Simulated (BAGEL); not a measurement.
# doublet CHN+ at 6 levels

Wanted: a comparison of 6 runs (UHF/3-21G, ROHF/6-31G*, ROHF/cc-pVTZ, UHF/cc-pVTZ, CASPT2(9,9)/6-31G*, CASPT2(9,9)/cc-pVTZ) of doublet CHN+. 

The calculation is run with BAGEL 1.2.2.

3 further runs of the same task are left out: 3 set aside as unsound or not needed.

**Experimental background.**

In solid argon at 5 K, infrared absorption places the bend of HCN at 720.9 ± 0.2 cm⁻¹, the C–N stretch of the isolated molecule at 2093.1 cm⁻¹ and the C–H stretch at 3305.5 ± 0.2 cm⁻¹ [3]. Gaseous HCN formed by 193 nm photolysis of methyl cyanoformate emits near 700 cm⁻¹ (bend), 1410 cm⁻¹ (bend overtone) and 3310 cm⁻¹ (C–H stretch), bands that emerge only after spectral reconstruction [1]. The two C–H positions agree within the 12 cm⁻¹ resolution of the emission spectra. The difference in the bend is no measure of the matrix shift, as the emission band lies at the edge of the detected range and the gas-phase fundamental is roughly 710 cm⁻¹. A harmonic calculation should place the C–H stretch roughly 130 cm⁻¹ above the observed fundamental. In circumstellar gas around V4334 Sgr, low-resolution absorption features at 14.03 and 14.14 µm are assigned to the 2ν₂–ν₂ hot band of H¹²CN and the Q branch of H¹³CN [2].

For HCN in a large excess of solid NH₃, isothermal infrared kinetics between 60 and 105 K give an Arrhenius activation energy of 2.7 ± 0.4 kJ/mol for the formation of NH₄⁺CN⁻, with a prefactor of only 0.016 s⁻¹ [4]. So small a prefactor suggests an effective energy for the ice, not the barrier of an elementary gas-phase step.

Sources

[1] "Predissociation of methyl cyanoformate: The HCN and HNC channels" (2016, arXiv:1606.06230)
[2] "The infrared view of dust and molecules around V4334 Sgr (Sakurai's Object): a 20-year retrospective" (2020, arXiv:2002.00907)
[3] "Cyanides, Isocyanides, and Hydrides of Zn, Cd and Hg from Metal Atom and HCN Reactions: Matrix Infrared Spectra and Electronic Structure Calculations" (2021, doi:10.1002/cphc.202100011)
[4] "The thermal reactivity of HCN and NH3 in interstellar ice analogues" (2012, arXiv:1210.7066)

The runs below aren't set against these values.

## Step 1: The structure to begin with

CHN+: 3 atoms, total charge +1, spin state doublet. SMILES of the parent species: `C#N`. The shape is that of a PBE0-D4/def2-TZVP optimisation. That shape belongs to the parent species and isn't relaxed for this state.

Bond lengths: C1–N2 1.146 Å, C1–H3 1.069 Å. Angles: N2–C1–H3 180.0°.

## Step 2: The energy at UHF/3-21G (density fitting with qzvpp-jkfit) (run 1)

calc.json reads:

```json
{ "bagel": [

{
  "title": "molecule",
  "basis": "3-21g",
  "df_basis": "qzvpp-jkfit",
  "angstrom": true,
  "geometry": [
    { "atom": "C", "xyz": [      -0.005600,      -0.024400,      -0.005600 ] },
    { "atom": "N", "xyz": [       0.252000,       1.061000,       0.255200 ] },
    { "atom": "H", "xyz": [      -0.246400,      -1.036600,      -0.249500 ] }
  ]
},

{ "title": "uhf", "charge": 1, "nopen": 1 },

{ "title": "print", "file": "orbitals.molden", "orbitals": true }

]}
```

On the command line:

```bash
$ BAGEL_NUM_THREADS=1 BAGEL calc.json > calc.out
```

Output:

```text
* using 1 threads per process

  ===============================================================
  ===============================================================

  *** Geometry ***

  { "atom" : "C", "xyz" : [     -0.010582,     -0.046109,     -0.010582 ] },
  { "atom" : "N", "xyz" : [      0.476211,      2.004999,      0.482258 ] },
  { "atom" : "H", "xyz" : [     -0.465629,     -1.958890,     -0.471487 ] },

  Number of auxiliary basis functions:      170

  Since a DF basis is specified, we compute 2- and 3-index integrals:
    o Being stored without compression. Storage requirement is 0.001 GB

  Number of basis functions:       20
  Number of electrons      :       14

    * METHOD: MOLECULE                             0.02

  *** Open-shell HF ***

  === Nuclear Repulsion ===
    24.0441685740

      * DIIS with orbital gradients will be used.

  === UHF iteration (3-21g) ===
      0        -91.83609789          0.06953420           0.00
      1        -91.88309315          0.03927768           0.00
      2        -91.89049902          0.02536751           0.00
      3        -91.89561945          0.00234291           0.00
      4        -91.89574299          0.00060876           0.00
      5        -91.89576174          0.00027392           0.00
      6        -91.89577197          0.00015930           0.00
      7        -91.89577865          0.00010846           0.00
      8        -91.89579011          0.00001820           0.00
      9        -91.89579193          0.00001644           0.00
[... 18 lines of this table left out ...]
     28        -91.89580034          0.00000002           0.00
     29        -91.89580034          0.00000002           0.00
     30        -91.89580034          0.00000001           0.00
     31        -91.89580034          0.00000000           0.00
    * SCF iteration converged.

    * S^2 (UHF) is 0.7543

    * Permanent dipole moment:
           (    0.314900,     1.331472,     0.318603) a.u.

    * METHOD: UHF                                  0.08

    * METHOD: PRINT                                0.00

  ===============================================================
```

Run time: 0.24 s. Hardware: 1 thread of Arm Neoverse V2, shared host.

## Step 3: The energy at ROHF/6-31G(d) (density fitting with qzvpp-jkfit, spherical functions) (run 2)

hf.json reads:

```json
{ "bagel" : [

{
  "title" : "molecule",
  "basis" : "6-31gs.json",
  "df_basis" : "qzvpp-jkfit",
  "angstrom" : true,
  "geometry" : [
    { "atom" : "C", "xyz" : [      -0.005600,      -0.024400,      -0.005600 ] },
    { "atom" : "N", "xyz" : [       0.252000,       1.061000,       0.255200 ] },
    { "atom" : "H", "xyz" : [      -0.246400,      -1.036600,      -0.249500 ] }
  ]
},

{
  "title" : "rohf",
  "charge" : 1,
  "nopen" : 1
},

{
  "title" : "print",
  "file" : "orbitals.molden",
  "orbitals" : true
}

]}
```

The basis set 6-31G* is read from a file made from the Basis Set Exchange's data (not shown).

On the command line:

```bash
$ BAGEL_NUM_THREADS=1 BAGEL hf.json > hf.out
```

Output:

```text
* using 1 threads per process

  ===============================================================
  ===============================================================

  *** Geometry ***

  { "atom" : "C", "xyz" : [     -0.010582,     -0.046109,     -0.010582 ] },
  { "atom" : "N", "xyz" : [      0.476211,      2.004999,      0.482258 ] },
  { "atom" : "H", "xyz" : [     -0.465629,     -1.958890,     -0.471487 ] },

  Number of auxiliary basis functions:      170

  Since a DF basis is specified, we compute 2- and 3-index integrals:
    o Being stored without compression. Storage requirement is 0.001 GB

  Number of basis functions:       30
  Number of electrons      :       14

    * METHOD: MOLECULE                             0.02

  *** Open-shell HF ***

  === Nuclear Repulsion ===
    24.0441685740

      * DIIS with orbital gradients will be used.

  === ROHF iteration (6-31gs.json) ===
      0        -92.35779952          0.06139600           0.00
      1        -92.41273536          0.03078976           0.00
      2        -92.42329787          0.01826605           0.00
      3        -92.42926728          0.00189218           0.00
      4        -92.42937208          0.00040535           0.00
      5        -92.42938088          0.00018454           0.00
      6        -92.42938384          0.00008459           0.00
      7        -92.42938456          0.00005379           0.00
      8        -92.42938501          0.00000769           0.00
      9        -92.42938497          0.00000636           0.00
     10        -92.42938498          0.00000529           0.00
     11        -92.42938499          0.00000361           0.00
     12        -92.42938499          0.00000104           0.00
     13        -92.42938499          0.00000039           0.00
     14        -92.42938499          0.00000018           0.00
     15        -92.42938499          0.00000008           0.00
     16        -92.42938499          0.00000003           0.00
     17        -92.42938499          0.00000001           0.00
    * SCF iteration converged.

    * S^2 (ROHF) is 0.7500

    * Permanent dipole moment:
           (    0.309179,     1.302429,     0.313033) a.u.

    * METHOD: ROHF                                 0.08

    * METHOD: PRINT                                0.00

  ===============================================================
```

It took 0.24 s on 1 thread of Arm Neoverse V2, shared host.

## Step 4: The energy at ROHF/cc-pVTZ (density fitting with qzvpp-jkfit) (run 3)

hf.json reads:

```json
{ "bagel": [

{
  "title": "molecule",
  "basis": "cc-pvtz.json",
  "df_basis": "qzvpp-jkfit",
  "angstrom": "true",
  "geometry": [
    { "atom": "C", "xyz": [      -0.005600,      -0.024400,      -0.005600 ] },
    { "atom": "N", "xyz": [       0.252000,       1.061000,       0.255200 ] },
    { "atom": "H", "xyz": [      -0.246400,      -1.036600,      -0.249500 ] }
  ]
},

{
  "title": "rohf",
  "charge": 1,
  "nopen": 1
},

{
  "title": "print",
  "file": "orbitals.molden",
  "orbitals": "true"
}

]}
```

The basis set cc-pVTZ is read from a file made from the Basis Set Exchange's data (not shown).

On the command line:

```bash
$ BAGEL_NUM_THREADS=1 BAGEL hf.json > hf.out
```

Output:

```text
* using 1 threads per process

  ===============================================================
  ===============================================================

  *** Geometry ***

  { "atom" : "C", "xyz" : [     -0.010582,     -0.046109,     -0.010582 ] },
  { "atom" : "N", "xyz" : [      0.476211,      2.004999,      0.482258 ] },
  { "atom" : "H", "xyz" : [     -0.465629,     -1.958890,     -0.471487 ] },

  Number of auxiliary basis functions:      170

  Since a DF basis is specified, we compute 2- and 3-index integrals:
    o Being stored without compression. Storage requirement is 0.007 GB

  Number of basis functions:       74
  Number of electrons      :       14

    * METHOD: MOLECULE                             0.03

  *** Open-shell HF ***

  === Nuclear Repulsion ===
    24.0441685740

      * DIIS with orbital gradients will be used.

  === ROHF iteration (cc-pvtz.json) ===
      0        -92.41248688          0.02977203           0.01
      1        -92.45719952          0.01184407           0.01
      2        -92.46210417          0.00642076           0.01
      3        -92.46411664          0.00119151           0.01
      4        -92.46422035          0.00025987           0.01
      5        -92.46422981          0.00014447           0.01
      6        -92.46423497          0.00006085           0.01
      7        -92.46423598          0.00003320           0.01
      8        -92.46423637          0.00000692           0.01
      9        -92.46423635          0.00000527           0.01
     10        -92.46423636          0.00000454           0.01
     11        -92.46423637          0.00000340           0.01
     12        -92.46423639          0.00000090           0.01
     13        -92.46423639          0.00000038           0.01
     14        -92.46423639          0.00000016           0.01
     15        -92.46423639          0.00000005           0.01
     16        -92.46423639          0.00000002           0.01
     17        -92.46423639          0.00000001           0.01
     18        -92.46423639          0.00000001           0.01
    * SCF iteration converged.

    * S^2 (ROHF) is 0.7500

    * Permanent dipole moment:
           (    0.306119,     1.289558,     0.309934) a.u.

    * METHOD: ROHF                                 0.25

    * METHOD: PRINT                                0.01

  ===============================================================
```

It took 0.44 s on 1 thread of Arm Neoverse V2, shared host.

Runs 4 to 5 aren't shown in full; the table further down has their settings and results.

## Step 5: A single-point energy at CASPT2(9,9)/cc-pVTZ (density fitting with qzvpp-jkfit) (run 6)

job.json reads:

```json
{ "bagel" : [

{
  "title" : "molecule",
  "basis" : "cc-pvtz.json",
  "df_basis" : "qzvpp-jkfit",
  "angstrom" : true,
  "geometry" : [
    { "atom" : "C", "xyz" : [      -0.005600,      -0.024400,      -0.005600 ] },
    { "atom" : "N", "xyz" : [       0.252000,       1.061000,       0.255200 ] },
    { "atom" : "H", "xyz" : [      -0.246400,      -1.036600,      -0.249500 ] }
  ]
},

{ "title" : "hf", "charge" : 2 },

{ "title" : "casscf", "nstate" : 1, "nact" : 9, "nclosed" : 2, "charge" : 1, "nspin" : 1, "maxiter" : 200, "natocc" : true },

{ "title" : "print", "file" : "orbitals.molden", "orbitals" : true },

{ "title" : "smith", "method" : "caspt2", "ms" : true, "xms" : true, "sssr" : true, "shift" : 0.0, "ncore" : 2 }

]}
```

The basis set cc-pVTZ is read from a file made from the Basis Set Exchange's data (not shown).

On the command line:

```bash
$ BAGEL_NUM_THREADS=1 BAGEL job.json > job.out
```

Output:

```text
* using 1 threads per process

  ===============================================================
  ===============================================================

  *** Geometry ***

  { "atom" : "C", "xyz" : [     -0.010582,     -0.046109,     -0.010582 ] },
  { "atom" : "N", "xyz" : [      0.476211,      2.004999,      0.482258 ] },
  { "atom" : "H", "xyz" : [     -0.465629,     -1.958890,     -0.471487 ] },

  Number of auxiliary basis functions:      170

  Since a DF basis is specified, we compute 2- and 3-index integrals:
    o Being stored without compression. Storage requirement is 0.007 GB

  Number of basis functions:       74
  Number of electrons      :       14

    * METHOD: MOLECULE                             0.03

  *** RHF ***

[... 11 lines left out ...]
    * SCF iteration converged.
[... 1 line left out ...]
    * Permanent dipole moment:
[... 22 lines left out ...]
    * Second-order optimization converged. *
[... 11 lines left out ...]
     * ci vector, state   0, <S^2> = 0.7500
[... 6 lines left out ...]
    * METHOD: CASSCF                               3.23

    * METHOD: PRINT                                0.01

  === SMITH program ===

    * freezing 2 orbitals

    * Approximate memory requirement for SMITH calulation per MPI process:
      o Storage requirement for T-amplitude, lambda, and residual is 0.01 GB
      o Storage requirement for MO integrals is 0.00 GB
    * Calculating and saving rdm4f

    * Zeroth order energy : state  0       -9.7218269152

    * CASPT2 iteration is performed using redundant basis

      ---- iteration ----

        0    -0.16408152     0.00606283      0.17
        1    -0.16504161     0.00054235      0.17
        2    -0.16505640     0.00007371      0.17
        3    -0.16505655     0.00000708      0.17
        4    -0.16505656     0.00000098      0.18

      -------------------

    * CASPT2 energy : state  0      -92.7526119869
        reference weight              0.9605955098

    * METHOD: SMITH                                3.92

  ===============================================================
```

Wall time 7.5 s (1 thread of Arm Neoverse V2, shared host); peak memory 1.3 GiB.

## Step 6: Overview of the runs

```tsv
run	level	iteration cap	active rule	energy (Eh)	⟨S²⟩	wall time
1	UHF/3-21G (density fitting with qzvpp-jkfit)	–	–	-91.895800	0.754	0.24 s
2	ROHF/6-31G* (density fitting with qzvpp-jkfit, spherical functions)	–	–	-92.429385	0.750	0.24 s
3	ROHF/cc-pVTZ (density fitting with qzvpp-jkfit)	–	–	-92.464236	0.750	0.44 s
4	UHF/cc-pVTZ (density fitting with qzvpp-jkfit)	–	–	-92.467106	0.755	0.46 s
5	CASPT2(9,9)/6-31G* (density fitting with qzvpp-jkfit, spherical functions)	200	valence	-92.665076	–	6.9 s
6	CASPT2(9,9)/cc-pVTZ (density fitting with qzvpp-jkfit)	200	valence	-92.752612	–	7.5 s
```

## Step 7: What came out

| quantity | value |
| --- | --- |
| run 6: total energy | -92.75261 Eh |

All runs together took 16 s, the longest 7.5 s.
